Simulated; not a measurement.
# Property card for GeO$_{2}$

GeO₂:
Space group P4₂/mnm (No. 136); a = 4.4880 Å, b = 4.4880 Å, c = 2.9055 Å, α = 90.00°, β = 90.00°, γ = 90.00°

| atom | site | symmetry | x | y | z |
|---|---|---|---|---|---|
| Ge | 2a | m.mm | 0.0000 | 0.0000 | 0.0000 |
| O | 4f | m.2m | 0.3071 | 0.3071 | 0.0000 |

Space group P4_2/mnm (No. 136), rutile; conventional cell a = 4.488 Å, b = 4.488 Å, c = 2.905 Å, α = 90.00°, β = 90.00°, γ = 90.00°.

Method: DFT-PBE with PAW potentials. Geometry: relaxed at this level of theory. Other levels are named where they apply.

**Cell and energy**

```yaml
volume_per_atom: 9.75 Å³
density: 5.94 g/cm³
Formation energy from the elements (no fitted shifts): -1562 meV/atom
```

**Electronic structure**

```yaml
band_gap: 1.22 eV (direct)
valence_band_maximum: at Γ
conduction_band_minimum: at Γ
electron_effective_mass: 0.19, 0.22, 0.22 mₑ (principal values)
Electron effective mass with spin–orbit coupling: 0.19, 0.22, 0.22 mₑ (principal values)
hole_effective_mass: 1.2, 1.2, 1.9 mₑ (principal values)
Hole effective mass with spin–orbit coupling: 1.2, 1.2, 1.9 mₑ (principal values)
Gap with spin–orbit coupling: 1.22 eV
```

**Mechanics**

```yaml
Bulk modulus (Birch–Murnaghan fit): 188 GPa
Pressure derivative B′: 6.7
```

Measured values beside these (the calculation is for a static lattice, so differences also hold thermal and zero-point effects unless the basis says static lattice):

| quantity | measured | PBE | basis and source |
|---|---|---|---|
| gap (eV) | 4.68 | 1.22 (1.22 with spin–orbit coupling) | direct (forbidden), UV absorption; temperature not stated; as given in Kelsey A. Mengle, Sieun Chae, Emmanouil Kioupakis, Journal of Applied Physics (2019), arXiv:1905.10301 |
| a (Å) | 4.397 | 4.488 | temperature not stated; as given in Shoichiro Saito, Tomoya Ono, Japanese Journal of Applied Physics (2011), arXiv:1008.4998 |
| c (Å) | 2.862 | 2.905 | room temperature; as given in Zenji Hiroi, Progress in Solid State Chemistry (2015), arXiv:1503.02262 |

The cell was relaxed with PBE under the symmetry of its start. The references are the lowest solids computed at this level, not always the standard phases (solids in place of the gases). Scalar-relativistic: spin–orbit coupling is off unless named, which matters more the heavier the elements.

Potentials: the earlier of the program's two PAW sets.
